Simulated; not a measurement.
**SiHO2 (doublet): one geometry, many settings**

What do other methods and options give for SiHO2 (doublet) at this geometry, and how long do they take?

Computed with an electronic-structure code, Gaussian basis. Level: the settings change from run to run.

16 further runs of the same task are left out: 3 for a known fault of the program, 4 that didn't finish, 9 set aside as unsound or not needed.

## 1. What is computed

The geometry is a PBE0/def2-TZVP stationary point (not a proven minimum).

4 atoms, charge 0, spin multiplicity 2.

Atoms are counted from 1 here; the program's logs count them from 0.

Bond lengths: O1–Si3 1.627 Å, O1–H4 0.965 Å, O2–Si3 1.525 Å. Angles: Si3–O1–H4 116.9°, O1–Si3–O2 127.5°.

## 2. CCSD on ROHF/cc-pVDZ

in.yaml

```yaml
crystal:
  periodic: [false, false, false]
  atoms:
    - {symbol: O, position_ang: [0.000000, 0.199858, 1.434628]}
    - {symbol: O, position_ang: [0.000000, 0.406627, -1.385152]}
    - {symbol: Si, position_ang: [0.000000, -0.387106, -0.083158]}
    - {symbol: H, position_ang: [0.000000, 1.159459, 1.531796]}
basis:
  gaussian: {orbitals: cc-pVDZ, fitting: {mean_field: def2-universal-jkfit}}
magnetization: {spin_polarized: false, initial_magnetization: 1}
correlation: {method: ccsd, electrons: outside_noble_gas}
```

Run with:

```console
$ dft run in.yaml --threads 1 --pin off --events-out ev --progress --plain --max-ram 2393MiB
```

Log:

```text
Functional definition: HF
  name "HF"
  cite "Fock, Z. Phys. 61, 126 (1930) doi:10.1007/BF01340294"
  parent pbe
  exchange = exact_x
  correlation = 0
300 factors; integrals over basis functions are off by at most 2.0e-1 eV
mean field evaluation 1: about -11947.0817 eV, gradient 4.8e1 eV
mean field evaluation 2: about -11946.4848 eV, gradient 5.0e1 eV
mean field evaluation 4: about -11952.1071 eV, gradient 2.2e0 eV
mean field evaluation 8: about -11952.1762 eV, gradient 2.8e-3 eV
mean field evaluation 16: about -11952.1756 eV, gradient 2.1e-1 eV
mean field evaluation 32: about -11950.3625 eV, gradient 8.4e-1 eV
mean field evaluation 64: about -11950.0012 eV, gradient 4.7e0 eV
mean field evaluation 96: about -11950.2581 eV, gradient 1.1e-2 eV
mean field evaluation 128: about -11943.9604 eV, gradient 4.5e0 eV
mean field evaluation 160: about -11947.3283 eV, gradient 1.2e-2 eV
mean field evaluation 192: about -11936.5794 eV, gradient 8.5e0 eV
mean field -11952.17624568 eV, -439.2343755526 hartree, gradient 1.4e-6 eV, S^2 0.750000; 6 other end points of the search recorded, 0 dependent functions left out
mean field evaluation 224: about -11951.7935 eV, gradient 2.2e0 eV
determinant -11952.17624568 eV, -439.2343755526 hartree, with singles and doubles -11964.76591421 eV, -439.6970373374 hartree
determinant -11950.25808350 eV, -439.1638843926 hartree, with singles and doubles -11962.12472951 eV, -439.5999755900 hartree
7 core orbitals not correlated: weight in the atoms' cores, before any rotation towards them, 1.000 or more for the frozen orbitals, at most 0.000 for the correlated occupied ones
reference -11952.17624568 eV, -439.2343755526 hartree; 9, 8 occupied and 35, 36 virtual orbitals, 300 factors
second order -12.37977547 eV of doubles, -0.04327598 eV of singles
cycle   1  -12.59411208 eV  change   -4.4e-3 eV  update   4.4e-3
cycle   2  -12.59559761 eV  change   -1.5e-3 eV  update   3.5e-3
cycle   3  -12.59700019 eV  change   -1.4e-3 eV  update   2.3e-3
cycle   4  -12.59816534 eV  change   -1.2e-3 eV  update   7.0e-4
cycle   5  -12.59916758 eV  change   -1.0e-3 eV  update   3.2e-4
cycle   6  -12.59920440 eV  change   -3.7e-5 eV  update   1.5e-4
cycle   7  -12.59935275 eV  change   -1.5e-4 eV  update   9.1e-5
cycle   8  -12.59917081 eV  change    1.8e-4 eV  update   3.7e-5
cycle   9  -12.59913837 eV  change    3.2e-5 eV  update   1.1e-5
cycle  10  -12.59915321 eV  change   -1.5e-5 eV  update   5.1e-6
cycle  11  -12.59915935 eV  change   -6.1e-6 eV  update   1.9e-6
Total energy: -11964.77540503 eV, -439.6973861186 hartree
```

It took 3.5 s on 1 thread of Arm Neoverse V2, shared host.

From the report: correlation -12.5992 eV; T1 0.034; largest double amplitude 0.06.

## 3. NEVPT4(SD)(3,4)/6-31G

Edit in.yaml of step 2 so:

```diff
@@ -8,4 +8,5 @@
 basis:
-  gaussian: {orbitals: cc-pVDZ, fitting: {mean_field: def2-universal-jkfit}}
+  gaussian: {orbitals: 6-31G}
 magnetization: {spin_polarized: false, initial_magnetization: 1}
-correlation: {method: ccsd, electrons: outside_noble_gas}
+correlation: {method: fic_nevpt4_sd, electrons: outside_noble_gas, active_space: {window: {electrons: 3, orbitals: 4}, states: [{multiplicity: 2, weights: [1, 0.5, 1]}]}}
+accuracy: high
```

Launched as before.

Log:

```text
Functional definition: HF
  name "HF"
  cite "Fock, Z. Phys. 61, 126 (1930) doi:10.1007/BF01340294"
  parent pbe
  exchange = exact_x
  correlation = 0
679 factors; integrals over basis functions are off by at most 3.4e-9 eV
mean field evaluation 1: about -11942.9734 eV, gradient 4.7e1 eV
mean field evaluation 2: about -11942.9816 eV, gradient 4.7e1 eV
mean field evaluation 4: about -11947.9521 eV, gradient 8.9e0 eV
mean field evaluation 8: about -11948.1550 eV, gradient 5.4e-1 eV
mean field evaluation 16: about -11948.1624 eV, gradient 1.8e-8 eV
mean field evaluation 32: about -11946.4208 eV, gradient 4.2e0 eV
mean field evaluation 64: about -11947.7721 eV, gradient 1.3e0 eV
mean field -11948.16242472 eV, -439.0868703530 hartree, gradient 1.7e-8 eV, S^2 0.750000; 6 other end points of the search recorded, 0 dependent functions left out
reference -11948.16242472 eV, -439.0868703530 hartree; 16, 15 occupied and 17, 18 virtual orbitals, 679 factors
state -11948.33435095 eV, -439.0931885254 hartree
state -11945.85090653 eV, -439.0019236263 hartree
state -11945.34540156 eV, -438.9833466613 hartree
state -11948.33435095 eV, -439.0931885254 hartree; corrected -11956.48365481 eV, -439.3926699185 hartree
state -11945.85090653 eV, -439.0019236263 hartree; corrected -11953.95915623 eV, -439.2998963068 hartree
state -11945.34540156 eV, -438.9833466613 hartree; corrected -11952.49362196 eV, -439.2460389157 hartree
an earlier search ended where averaged states of different weights were degenerate, so these states were given the mean of their weights and the orbitals were optimised with it; in the result, neighbours among these states lie up to 5.1e-1 eV apart
Total energy: -11954.52929538 eV, -439.3208485341 hartree
```

Wall time 6.5 s (1 thread of Arm Neoverse V2, shared host).

From the report: 12 determinants; active occupations (of the averaged states) 1.57, 1.08, 0.32, 0.04.

## 4. BCCD(T) on ROHF/cc-pVDZ

in.yaml

```yaml
crystal:
  periodic: [false, false, false]
  atoms:
    - {symbol: O, position_ang: [0.000000, 0.199858, 1.434628]}
    - {symbol: O, position_ang: [0.000000, 0.406627, -1.385152]}
    - {symbol: Si, position_ang: [0.000000, -0.387106, -0.083158]}
    - {symbol: H, position_ang: [0.000000, 1.159459, 1.531796]}
basis:
  gaussian: {orbitals: cc-pVDZ}
magnetization: {spin_polarized: false, initial_magnetization: 1}
correlation: {method: bccd_t, electrons: outside_noble_gas}
scf: {lower_state_search: off}
output: {forces: true}
```

The command is unchanged.

Log:

```text
Functional definition: HF
  name "HF"
  cite "Fock, Z. Phys. 61, 126 (1930) doi:10.1007/BF01340294"
  parent pbe
  exchange = exact_x
  correlation = 0
these checks for a lower state are left out or cut short: starts, cluster_reference, orbital_swaps, neighbouring_geometries, increment
484 factors; integrals over basis functions are off by at most 1.4e-3 eV
mean field evaluation 1: about -11947.0126 eV, gradient 4.8e1 eV
mean field evaluation 2: about -11947.0596 eV, gradient 4.8e1 eV
mean field evaluation 4: about -11951.9423 eV, gradient 8.1e0 eV
mean field evaluation 8: about -11952.1514 eV, gradient 1.1e0 eV
mean field evaluation 16: about -11952.1784 eV, gradient 1.2e-6 eV
mean field -11952.17838029 eV, -439.2344539982 hartree, gradient 1.2e-6 eV, S^2 0.750000; 0 other end points of the search recorded, 0 dependent functions left out
7 core orbitals not correlated: weight in the atoms' cores, before any rotation towards them, 1.000 or more for the frozen orbitals, at most 0.000 for the correlated occupied ones
reference -11952.17838029 eV, -439.2344539982 hartree; 9, 8 occupied and 35, 36 virtual orbitals, 484 factors
second order -12.37766445 eV of doubles, -0.04327008 eV of singles
cycle   1  -12.02147087 eV  change    4.0e-1 eV  update   1.3e-1
cycle   2  -12.41898240 eV  change   -4.0e-1 eV  update   6.0e-2
cycle   3  -12.54675875 eV  change   -1.3e-1 eV  update   3.5e-2
cycle   4  -12.55351473 eV  change   -6.8e-3 eV  update   1.7e-2
cycle   5  -12.53628073 eV  change    1.7e-2 eV  update   9.3e-3
cycle   6  -12.53891978 eV  change   -2.6e-3 eV  update   5.9e-3
cycle   7  -12.54161173 eV  change   -2.7e-3 eV  update   3.2e-3
cycle   8  -12.54161901 eV  change   -7.3e-6 eV  update   1.5e-3
cycle   9  -12.54156940 eV  change    5.0e-5 eV  update   6.8e-4
cycle  10  -12.54179238 eV  change   -2.2e-4 eV  update   3.1e-4
cycle  11  -12.54157805 eV  change    2.1e-4 eV  update   1.5e-4
cycle  12  -12.54170412 eV  change   -1.3e-4 eV  update   7.3e-5
cycle  13  -12.54164801 eV  change    5.6e-5 eV  update   3.6e-5
cycle  14  -12.54167135 eV  change   -2.3e-5 eV  update   1.8e-5
cycle  15  -12.54167757 eV  change   -6.2e-6 eV  update   7.5e-6
cycle  16  -12.54167848 eV  change   -9.0e-7 eV  update   3.5e-6
cycle  17  -12.54167878 eV  change   -3.0e-7 eV  update   1.7e-6
perturbative correction -0.45993982 eV, -0.0169024768 hartree
the calculation of the forces begins
Total energy: -11965.17999889 eV, -439.7122546690 hartree
Atom 0 at     0.000000     0.199858     1.434628 Å, force     0.000000     0.221237     1.674584 eV/Å
Atom 1 at     0.000000     0.406627    -1.385152 Å, force     0.000000     1.212242    -2.081254 eV/Å
Atom 2 at     0.000000    -0.387106    -0.083158 Å, force    -0.000000    -1.765508     0.430783 eV/Å
Atom 3 at     0.000000     1.159459     1.531796 Å, force     0.000000     0.332028    -0.024114 eV/Å
Dipole moment:    -0.000000     0.031547     0.508823 e Å
Checks for a lower state left out: starts, cluster_reference, orbital_swaps, neighbouring_geometries, increment
```

Wall time 10 s (1 thread of Arm Neoverse V2, shared host); peak memory 0.25 GiB.

From the report: correlation -13.0016 eV; largest double amplitude 0.06.

## 5. CCSD/6-31G

Edit in.yaml of step 4 so:

```diff
@@ -8,6 +8,6 @@
 basis:
-  gaussian: {orbitals: cc-pVDZ}
+  gaussian: {orbitals: 6-31G}
 magnetization: {spin_polarized: false, initial_magnetization: 1}
-correlation: {method: bccd_t, electrons: outside_noble_gas}
+hamiltonian: {xc: {name: PBE0}}
+correlation: {method: ccsd, electrons: outside_noble_gas}
 scf: {lower_state_search: off}
-output: {forces: true}
```

The command is unchanged.

Log:

```text
Functional definition: PBE0
  name "PBE0"
  cite "Adamo & Barone, J. Chem. Phys. 110, 6158 (1999) doi:10.1063/1.478522"
  cite "Perdew, Burke & Ernzerhof, Phys. Rev. Lett. 77, 3865 (1996) doi:10.1103/PhysRevLett.77.3865"
  parent pbe
  parameter a = 0.25
  parameter kappa = 0.804
  parameter beta = 0.06672455060314922
  exchange = (1 - a)*pbe_x(kappa = kappa, mu = beta*pi^2/3) + a*exact_x
  correlation = pbe_c(beta = beta)
these checks for a lower state are left out or cut short: stability, starts, cluster_reference, orbital_swaps, neighbouring_geometries, increment
323 factors; integrals over basis functions are off by at most 3.0e-4 eV
mean field evaluation 1: about -11965.9098 eV, gradient 7.1e1 eV
mean field evaluation 2: about -11965.9041 eV, gradient 7.1e1 eV
mean field evaluation 4: about -11969.5039 eV, gradient 5.5e1 eV
mean field evaluation 8: about -11976.3898 eV, gradient 4.5e-1 eV
mean field evaluation 16: about -11976.3856 eV, gradient 3.3e-5 eV
mean field -11976.38559879 eV, -440.1240528698 hartree, gradient 3.2e-7 eV, S^2 0.750000; 0 other end points of the search recorded, 0 dependent functions left out
7 core orbitals not correlated: weight in the atoms' cores, before any rotation towards them, 1.000 or more for the frozen orbitals, at most 0.000 for the correlated occupied ones
reference -11947.62551760 eV, -439.0671393805 hartree; 9, 8 occupied and 17, 18 virtual orbitals, 323 factors
second order -9.35684630 eV of doubles, -0.47892298 eV of singles
cycle   1  -8.13380912 eV  change     1.7e0 eV  update   1.8e-1
cycle   2  -8.76647632 eV  change   -6.3e-1 eV  update   9.3e-2
cycle   3  -8.86501350 eV  change   -9.9e-2 eV  update   1.7e-2
cycle   4  -8.88443790 eV  change   -1.9e-2 eV  update   7.0e-3
cycle   5  -8.88514516 eV  change   -7.1e-4 eV  update   2.9e-3
cycle   6  -8.88477866 eV  change    3.7e-4 eV  update   1.4e-3
cycle   7  -8.88379914 eV  change    9.8e-4 eV  update   5.5e-4
cycle   8  -8.88392032 eV  change   -1.2e-4 eV  update   2.4e-4
cycle   9  -8.88416451 eV  change   -2.4e-4 eV  update   1.2e-4
cycle  10  -8.88409984 eV  change    6.5e-5 eV  update   5.1e-5
cycle  11  -8.88408568 eV  change    1.4e-5 eV  update   2.0e-5
Total energy: -11956.50960329 eV, -439.3936235075 hartree
Checks for a lower state left out: stability, starts, cluster_reference, orbital_swaps, neighbouring_geometries, increment
```

Wall time 0.84 s (1 thread of Arm Neoverse V2, shared host).

From the report: correlation -8.8841 eV; T1 0.015; largest double amplitude 0.07. The orbitals are Kohn-Sham ones, so correlation energy and T1 don't compare with those on Hartree-Fock orbitals.

## 6. HF/cc-pVDZ

Edit in.yaml of step 5 so:

```diff
@@ -8,6 +8,5 @@
 basis:
-  gaussian: {orbitals: 6-31G}
+  gaussian: {orbitals: cc-pVDZ, fitting: {mean_field: def2-universal-jkfit}}
 magnetization: {spin_polarized: false, initial_magnetization: 1}
-hamiltonian: {xc: {name: PBE0}}
-correlation: {method: ccsd, electrons: outside_noble_gas}
-scf: {lower_state_search: off}
+hamiltonian: {xc: hf}
+output: {orbitals: {seedname: orbitals}}
```

Same command.

Log:

```text
Functional definition: HF
  name "HF"
  cite "Fock, Z. Phys. 61, 126 (1930) doi:10.1007/BF01340294"
  parent pbe
  exchange = exact_x
  correlation = 0
300 factors; integrals over basis functions are off by at most 2.0e-1 eV
mean field evaluation 1: about -11947.0817 eV, gradient 4.8e1 eV
mean field evaluation 2: about -11946.4848 eV, gradient 5.0e1 eV
mean field evaluation 4: about -11952.1071 eV, gradient 2.2e0 eV
mean field evaluation 8: about -11952.1762 eV, gradient 2.8e-3 eV
mean field evaluation 16: about -11949.5931 eV, gradient 4.1e0 eV
mean field evaluation 32: about -11948.2006 eV, gradient 2.1e1 eV
mean field -11952.17624568 eV, -439.2343755526 hartree, gradient 2.1e-5 eV, S^2 0.750000; 0 other end points of the search recorded, 0 dependent functions left out
reference -11952.17624568 eV, -439.2343755526 hartree; 16, 15 occupied and 35, 36 virtual orbitals, 300 factors
Total energy: -11952.17624568 eV, -439.2343755526 hartree
```

It took 0.3 s on 1 thread of Arm Neoverse V2, shared host.

## 7. CCSD(T)/def2-SVP

Edit in.yaml of step 6 so:

```diff
@@ -8,5 +8,5 @@
 basis:
-  gaussian: {orbitals: cc-pVDZ, fitting: {mean_field: def2-universal-jkfit}}
+  gaussian: {orbitals: def2-SVP}
 magnetization: {spin_polarized: false, initial_magnetization: 1}
-hamiltonian: {xc: hf}
-output: {orbitals: {seedname: orbitals}}
+hamiltonian: {xc: {name: B3LYP}}
+correlation: {method: ccsd_t, electrons: outside_noble_gas}
```

Launched as before.

Log:

```text
Functional definition: B3LYP
  name "B3LYP"
  cite "Stephens, Devlin, Chabalowski & Frisch, J. Phys. Chem. 98, 11623 (1994) doi:10.1021/j100096a001"
  cite "Becke, Phys. Rev. A 38, 3098 (1988) doi:10.1103/PhysRevA.38.3098"
  cite "Lee, Yang & Parr, Phys. Rev. B 37, 785 (1988) doi:10.1103/PhysRevB.37.785"
  cite "Vosko, Wilk & Nusair, Can. J. Phys. 58, 1200 (1980) doi:10.1139/p80-159"
  parameter a0 = 0.2
  parameter ax = 0.72
  parameter ac = 0.81
  exchange = (1 - a0 - ax)*slater_x + ax*b88_x + a0*exact_x
  correlation = (1 - ac)*vwn_rpa_c + ac*lyp_c
476 factors; integrals over basis functions are off by at most 1.0e-3 eV
mean field evaluation 1: about -11971.0275 eV, gradient 7.6e1 eV
mean field evaluation 2: about -11971.0636 eV, gradient 7.5e1 eV
mean field evaluation 4: about -11975.4848 eV, gradient 5.6e1 eV
mean field evaluation 8: about -11982.3334 eV, gradient 1.4e0 eV
mean field evaluation 16: about -11982.3445 eV, gradient 1.3e-3 eV
mean field evaluation 32: about -11912.3131 eV, gradient 9.7e1 eV
mean field -11982.34454407 eV, -440.3430400696 hartree, gradient 9.3e-6 eV, S^2 0.750000; 2 other end points of the search recorded, 0 dependent functions left out
mean field evaluation 64: about -11946.4125 eV, gradient 2.0e-1 eV
mean field evaluation 96: about -11944.4832 eV, gradient 1.4e-1 eV
7 core orbitals not correlated: weight in the atoms' cores, before any rotation towards them, 1.000 or more for the frozen orbitals, at most 0.000 for the correlated occupied ones
reference -11945.61932117 eV, -438.9934130214 hartree; 9, 8 occupied and 35, 36 virtual orbitals, 476 factors
second order -13.22893240 eV of doubles, -0.53623800 eV of singles
cycle   1  -12.42218536 eV  change     1.3e0 eV  update   1.6e-1
cycle   2  -12.98466937 eV  change   -5.6e-1 eV  update   8.4e-2
cycle   3  -13.09583018 eV  change   -1.1e-1 eV  update   1.5e-2
cycle   4  -13.11134515 eV  change   -1.6e-2 eV  update   5.6e-3
cycle   5  -13.11073169 eV  change    6.1e-4 eV  update   2.3e-3
cycle   6  -13.11023693 eV  change    4.9e-4 eV  update   1.1e-3
cycle   7  -13.10975156 eV  change    4.9e-4 eV  update   5.2e-4
cycle   8  -13.10987369 eV  change   -1.2e-4 eV  update   2.2e-4
cycle   9  -13.10999597 eV  change   -1.2e-4 eV  update   1.1e-4
cycle  10  -13.10996432 eV  change    3.2e-5 eV  update   4.8e-5
cycle  11  -13.10996815 eV  change   -3.8e-6 eV  update   2.4e-5
cycle  12  -13.10998694 eV  change   -1.9e-5 eV  update   1.2e-5
perturbative correction -0.47574786 eV, -0.0174834112 hartree
Total energy: -11959.20505597 eV, -439.4926795664 hartree
```

Wall time 4.3 s (1 thread of Arm Neoverse V2, shared host).

From the report: correlation -13.5857 eV; T1 0.016; largest double amplitude 0.06. The orbitals are Kohn-Sham ones, so correlation energy and T1 don't compare with those on Hartree-Fock orbitals.

## 8. HF/6-31G

in.yaml

```yaml
crystal:
  periodic: [false, false, false]
  atoms:
    - {symbol: O, position_ang: [0.000000, 0.199858, 1.434628]}
    - {symbol: O, position_ang: [0.000000, 0.406627, -1.385152]}
    - {symbol: Si, position_ang: [0.000000, -0.387106, -0.083158]}
    - {symbol: H, position_ang: [0.000000, 1.159459, 1.531796]}
basis:
  gaussian: {orbitals: 6-31G, point_charges: [{charge: -1.00, position_ang: [4.655, 0.904, -0.376]}]}
magnetization: {spin_polarized: true, initial_magnetization: 1}
hamiltonian: {xc: hf}
scf: {lower_state_search: light}
output: {forces: true, orbitals: {seedname: orbitals}}
```

Launched as before.

Log:

```text
Functional definition: HF
  name "HF"
  cite "Fock, Z. Phys. 61, 126 (1930) doi:10.1007/BF01340294"
  parent pbe
  exchange = exact_x
  correlation = 0
323 factors; integrals over basis functions are off by at most 3.0e-4 eV
mean field evaluation 1: about -11943.1618 eV, gradient 3.4e1 eV
mean field evaluation 2: about -11943.1697 eV, gradient 3.4e1 eV
mean field evaluation 4: about -11948.2836 eV, gradient 4.2e0 eV
mean field evaluation 8: about -11948.4099 eV, gradient 2.7e-1 eV
mean field evaluation 16: about -11939.8142 eV, gradient 2.4e1 eV
mean field evaluation 32: about -11944.9330 eV, gradient 7.2e0 eV
mean field evaluation 64: about -11948.1394 eV, gradient 1.2e0 eV
mean field -11948.41714140 eV, -439.0962310183 hartree, gradient 2.1e-5 eV, S^2 0.770804; 0 other end points of the search recorded, 0 dependent functions left out
the calculation of the forces begins
reference -11948.41714140 eV, -439.0962310183 hartree; 16, 15 occupied and 17, 18 virtual orbitals, 323 factors
Total energy: -11948.41714140 eV, -439.0962310183 hartree
Atom 0 at     0.000000     0.199858     1.434628 Å, force    -0.342795     2.272011     1.289065 eV/Å
Atom 1 at     0.000000     0.406627    -1.385152 Å, force    -0.364559     2.305357    -3.262707 eV/Å
Atom 2 at     0.000000    -0.387106    -0.083158 Å, force     0.531680    -4.006267     1.029345 eV/Å
Atom 3 at     0.000000     1.159459     1.531796 Å, force     0.269060    -0.529205     0.854882 eV/Å
Dipole moment:     0.118715    -0.002479     0.526516 e Å
```

It took 0.42 s on 1 thread of Arm Neoverse V2, shared host.

From the report: ⟨S²⟩ of the determinant 0.771 (pure doublet: 0.75).

(Continued in part 2 of 2.)
